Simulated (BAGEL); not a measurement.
# C3H8 (propane): B3LYP/6-31G(d) (density fitting with qzvpp-jkfit, spherical functions)

Aim: the energy change on altering one bond length of C3H8 (propane) at B3LYP/6-31G* (density fitting with qzvpp-jkfit, spherical functions), from 2 runs. 

Program for the calculation: BAGEL 1.2.2.

**What was measured.**

NIST CCCBDB quotes, for the gas: dipole moment 0.08 D.

The runs below are set against these values where they give the same quantity.

**1. The structure to begin with**

C3H8: 11 atoms, total charge 0, spin state singlet. SMILES: `CCC`. Geometry: relaxed at PBE0-D4/def2-TZVP.

Bond lengths: C1–C2 1.519 Å, C2–C3 1.519 Å, C1–H4 1.094 Å, C1–H5 1.094 Å, C1–H6 1.093 Å, C2–H7 1.095 Å, C2–H8 1.095 Å, C3–H9 1.093 Å, C3–H10 1.094 Å, C3–H11 1.094 Å. Some angles: C1–C2–C3 112.7°, C1–C2–H7 109.5°, C1–C2–H8 109.5°, C3–C2–H7 109.5°, C3–C2–H8 109.5°, C2–C1–H4 111.1°, C2–C1–H5 111.1°, C2–C1–H6 111.7°, C2–C3–H9 111.7°, C2–C3–H10 111.0°.

**2. The energy at B3LYP/6-31G(d) (density fitting with qzvpp-jkfit, spherical functions)**

Input file dft.json:

```json
{ "bagel" : [

{
  "title" : "molecule",
  "basis" : "6-31gs.json",
  "df_basis" : "qzvpp-jkfit",
  "angstrom" : "true",
  "geometry" : [
    { "atom" : "C", "xyz" : [   -0.832500,    0.724300,   -0.658500 ] },
    { "atom" : "C", "xyz" : [   -0.124000,    0.185100,    0.572600 ] },
    { "atom" : "C", "xyz" : [    0.924300,   -0.861400,    0.234500 ] },
    { "atom" : "H", "xyz" : [   -1.340400,   -0.077400,   -1.202300 ] },
    { "atom" : "H", "xyz" : [   -0.122300,    1.189000,   -1.348600 ] },
    { "atom" : "H", "xyz" : [   -1.581700,    1.475200,   -0.396800 ] },
    { "atom" : "H", "xyz" : [    0.347000,    1.012100,    1.114700 ] },
    { "atom" : "H", "xyz" : [   -0.861000,   -0.244700,    1.259400 ] },
    { "atom" : "H", "xyz" : [    1.423000,   -1.237800,    1.130800 ] },
    { "atom" : "H", "xyz" : [    1.692700,   -0.448800,   -0.425700 ] },
    { "atom" : "H", "xyz" : [    0.475000,   -1.715700,   -0.280200 ] }
  ]
},
{
  "title" : "ks",
  "xc_func" : "b3lyp"
},
{
  "title" : "print",
  "file" : "orbitals.molden",
  "orbitals" : "true"
}

]}
```

The basis set 6-31G* is read from a file made from the Basis Set Exchange's data (not shown).

Launch:

```
$ BAGEL_NUM_THREADS=1 BAGEL dft.json > dft.out
```

The log of the run:

```text
* using 1 threads per process

  ===============================================================
  ===============================================================

  *** Geometry ***

  { "atom" : "C", "xyz" : [     -1.573197,      1.368729,     -1.244385 ] },
  { "atom" : "C", "xyz" : [     -0.234326,      0.349788,      1.082057 ] },
  { "atom" : "C", "xyz" : [      1.746674,     -1.627810,      0.443141 ] },
  { "atom" : "H", "xyz" : [     -2.532989,     -0.146265,     -2.272018 ] },
  { "atom" : "H", "xyz" : [     -0.231114,      2.246884,     -2.548485 ] },
  { "atom" : "H", "xyz" : [     -2.988980,      2.787724,     -0.749843 ] },
  { "atom" : "H", "xyz" : [      0.655735,      1.912592,      2.106478 ] },
  { "atom" : "H", "xyz" : [     -1.627054,     -0.462416,      2.379921 ] },
  { "atom" : "H", "xyz" : [      2.689080,     -2.339103,      2.136902 ] },
  { "atom" : "H", "xyz" : [      3.198739,     -0.848109,     -0.804456 ] },
  { "atom" : "H", "xyz" : [      0.897620,     -3.242203,     -0.529501 ] },

  Number of auxiliary basis functions:      369

  Since a DF basis is specified, we compute 2- and 3-index integrals:
    o Being stored without compression. Storage requirement is 0.010 GB

  Number of basis functions:       58
  Number of electrons      :       26

    * METHOD: MOLECULE                             0.12

  *** Kohn-Sham DFT ***

    * Removing 20306 points whose weight is below 1.00e-10
    * Grid points: 143660

  === Nuclear Repulsion ===
    82.7890005473

       - DIIS with orbital gradients will be used.

  === KS iteration (b3lyp / 6-31gs.json) ===
      0        -95.90848813          0.19104466           0.28
      1       -103.85437967          0.12506068           0.27
      2       -101.79575360          0.23960844           0.27
      3       -116.00162491          0.10824854           0.27
      4       -117.83288225          0.07680419           0.27
      5       -118.46659285          0.05337472           0.27
      6       -119.11163361          0.01054772           0.27
      7       -119.13873691          0.00351167           0.27
      8       -119.14196178          0.00006580           0.28
      9       -119.14196299          0.00001050           0.28
     10       -119.14196301          0.00000265           0.28
     11       -119.14196301          0.00000078           0.27
     12       -119.14196301          0.00000023           0.27
     13       -119.14196301          0.00000002           0.28
     14       -119.14196301          0.00000001           0.28
    * SCF iteration converged.

    * Permanent dipole moment:
           (    0.004563,    -0.006777,    -0.020945) a.u.

    * METHOD: KS                                   4.87

    * METHOD: PRINT                                0.01

  ===============================================================
```

It took 5.4 s on 1 thread of Arm Neoverse V1, shared host; peak memory 0.38 GiB.

**3. The distorted shape**

Input file input.json:

```json
{ "bagel" : [

{
  "title" : "molecule",
  "basis" : "6-31gs.json",
  "df_basis" : "qzvpp-jkfit",
  "angstrom" : "true",
  "geometry" : [
    { "atom" : "C", "xyz" : [      -0.233118,       0.123558,      -0.867868 ] },
    { "atom" : "C", "xyz" : [       0.475382,      -0.415642,       0.363232 ] },
    { "atom" : "C", "xyz" : [       1.523682,      -1.462142,       0.025132 ] },
    { "atom" : "H", "xyz" : [      -0.741018,      -0.678142,      -1.411668 ] },
    { "atom" : "H", "xyz" : [       0.477082,       0.588258,      -1.557968 ] },
    { "atom" : "H", "xyz" : [      -1.581700,       1.475200,      -0.396800 ] },
    { "atom" : "H", "xyz" : [       0.946382,       0.411358,       0.905332 ] },
    { "atom" : "H", "xyz" : [      -0.261618,      -0.845442,       1.050032 ] },
    { "atom" : "H", "xyz" : [       2.022382,      -1.838542,       0.921432 ] },
    { "atom" : "H", "xyz" : [       2.292082,      -1.049542,      -0.635068 ] },
    { "atom" : "H", "xyz" : [       1.074382,      -2.316442,      -0.489568 ] }
  ]
},

{
  "title" : "ks",
  "xc_func" : "b3lyp"
},

{
  "title" : "print",
  "file" : "orbitals.molden",
  "orbitals" : "true"
}

]}
```

The basis set 6-31G* is read from a file made from the Basis Set Exchange's data (not shown).

Launch:

```
$ BAGEL_NUM_THREADS=1 BAGEL input.json > input.out
```

The log of the run:

```text
* using 1 threads per process

  ===============================================================
  ===============================================================

  *** Geometry ***

  { "atom" : "C", "xyz" : [     -0.440529,      0.233491,     -1.640033 ] },
  { "atom" : "C", "xyz" : [      0.898342,     -0.785450,      0.686409 ] },
  { "atom" : "C", "xyz" : [      2.879342,     -2.763048,      0.047493 ] },
  { "atom" : "H", "xyz" : [     -1.400321,     -1.281503,     -2.667666 ] },
  { "atom" : "H", "xyz" : [      0.901554,      1.111647,     -2.944133 ] },
  { "atom" : "H", "xyz" : [     -2.988980,      2.787724,     -0.749843 ] },
  { "atom" : "H", "xyz" : [      1.788403,      0.777354,      1.710830 ] },
  { "atom" : "H", "xyz" : [     -0.494386,     -1.597654,      1.984273 ] },
  { "atom" : "H", "xyz" : [      3.821748,     -3.474341,      1.741254 ] },
  { "atom" : "H", "xyz" : [      4.331407,     -1.983347,     -1.200105 ] },
  { "atom" : "H", "xyz" : [      2.030288,     -4.377441,     -0.925149 ] },

  Number of auxiliary basis functions:      369

  Since a DF basis is specified, we compute 2- and 3-index integrals:
    o Being stored without compression. Storage requirement is 0.010 GB

  Number of basis functions:       58
  Number of electrons      :       26

    * METHOD: MOLECULE                             0.12

  *** Kohn-Sham DFT ***

    * Removing 19320 points whose weight is below 1.00e-10
    * Grid points: 144646

  === Nuclear Repulsion ===
    80.6376735756

       - DIIS with orbital gradients will be used.

  === KS iteration (b3lyp / 6-31gs.json) ===
      0        -95.74290768          0.18980654           0.28
      1       -103.43400386          0.12048742           0.27
      2       -101.34110535          0.23298164           0.27
      3       -115.10129385          0.11328917           0.27
      4       -117.17001641          0.08657711           0.27
      5       -117.73644714          0.07016618           0.27
      6       -118.76241699          0.03204524           0.27
      7       -118.93988874          0.01703507           0.27
      8       -119.01496213          0.00390801           0.27
      9       -119.01902533          0.00044785           0.27
     10       -119.01906580          0.00025120           0.27
     11       -119.01908954          0.00001412           0.27
     12       -119.01908961          0.00000290           0.27
     13       -119.01908961          0.00000133           0.27
     14       -119.01908961          0.00000036           0.27
     15       -119.01908961          0.00000015           0.27
     16       -119.01908961          0.00000002           0.27
     17       -119.01908961          0.00000001           0.27
    * SCF iteration converged.

    * Permanent dipole moment:
           (   -0.414815,     0.400336,     0.011748) a.u.

    * METHOD: KS                                   5.63

    * METHOD: PRINT                                0.01

  ===============================================================
```

Run time: 6 s. Hardware: 1 thread of Arm Neoverse V1, shared host; peak memory 0.38 GiB.

**4. Outcome**

At B3LYP/6-31G* (density fitting with qzvpp-jkfit, spherical functions):

```
                                                         quantity          value
                                        first shape: total energy  -119.14196 Eh
                                       first shape: dipole moment         0.06 D
                                         first shape: HOMO energy       -8.81 eV
                                         first shape: LUMO energy        2.63 eV
                                       first shape: HOMO–LUMO gap       11.44 eV
                                    distorted shape: total energy  -119.01909 Eh
                                   distorted shape: dipole moment         1.47 D
                                     distorted shape: HOMO energy       -7.20 eV
                                     distorted shape: LUMO energy       -1.33 eV
                                   distorted shape: HOMO–LUMO gap        5.88 eV
energy change with the C1–H6 bond stretched from 1.093 to 1.967 Å       3.344 eV
```

What this shows: With the C1–H6 bond stretched from 1.093 to 1.967 Å the energy rises by 3.34 eV (323 kJ/mol). The first shape isn't relaxed at this level, so the change isn't measured from a minimum. A restricted reference can't describe the breaking bond well at this length. The measured dipole moment is 0.08 D (NIST CCCBDB); the computed value is 0.02 D (29 %) too low.
